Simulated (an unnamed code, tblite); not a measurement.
**How well does each level of theory give the lattice parameter a of zinc-blende ZnS?**

Reference value: 5.41 Å (measured, room temperature, no zero-point or thermal correction; as tabulated in Albrecht et al. (1997), arXiv:cond-mat/9706128).

```json
[
 {"level (code)": "GFN2-xTB (tblite)", "value (Å)": "5.505", "difference (%)": "+1.76"},
 {"level (code)": "PBE (unnamed code)", "value (Å)": "5.443", "difference (%)": "+0.61"},
 {"level (code)": "PBE-D3(BJ) (unnamed code)", "value (Å)": "5.375", "difference (%)": "-0.65"},
 {"level (code)": "r²SCAN (unnamed code)", "value (Å)": "5.389", "difference (%)": "-0.39"},
 {"level (code)": "Hartree–Fock (unnamed code)", "value (Å)": "5.588", "difference (%)": "+3.29"}
]
```

The reference is not for a static lattice or low temperature, so close values are not ranked against it. Off by more than 1.25 %, or 1.75 % on the side where a correction would as a rule narrow the miss (bounds picked here): Hartree–Fock (+3.29 %), GFN2-xTB (+1.76 %).

Published values of wave-function and many-body methods: 5.591 Å (published HF value, static lattice; Albrecht et al. (1997), arXiv:cond-mat/9706128).

The reference isn't brought to a static lattice, while the calculations are for one, so the differences are not the levels' errors alone. A static lattice is as a rule a little smaller than the measured one.  GFN2-xTB: the method was fitted mainly to molecules. GFN2-xTB: the run uses a supercell at the zone centre in place of a k mesh. Hartree–Fock: the value is close to the published HF one, so the large lattice parameter comes from the level itself, which lacks electron correlation. Cutoffs and k meshes differ between the levels. The unnamed code's density-functional and Hartree–Fock values are scalar-relativistic unless marked +SOC, with PAW data made under PBE.

Differences are worked out from the printed values.

The unnamed code is a quantum-chemistry and plane-wave program.
